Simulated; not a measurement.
In DFT-r²SCAN with PAW potentials, TiSe2 in the CdI2 type structure (P-3m1) relaxes to a = 3.560 Å, c = 6.317 Å. Ti has 6 nearest neighbours from 2.56 Å (octahedral); Se has 3 nearest neighbours from 2.56 Å (trigonal pyramidal). Against the elements it lies at -1296 meV/atom, with no fitted shifts.

Electronic character: metallic (no gap).

Measured, for comparison: a (Å) 3.536 [temperature not stated; as given in Torbjörn Björkman, The Journal of Chemical Physics (2014), arXiv:1406.2436] against 3.560; c (Å) 5.996 [temperature not stated; as given in Torbjörn Björkman, The Journal of Chemical Physics (2014), arXiv:1406.2436] against 6.317. The calculation is for a static lattice.

The cell was relaxed with r²SCAN under the symmetry of its start. The run is not spin-polarised. A crystal of weakly bound layers computed without a dispersion correction: the cell and the soft elastic constants depend strongly on that. The references are the lowest solids computed at this level, not always the standard phases. Spin–orbit coupling is left out wherever it is not named.

Potentials: the earlier of the program's two PAW sets. The files were generated under PBE; for other functionals the program regenerates the frozen cores, and for LDA and PBEsol the local potential too.
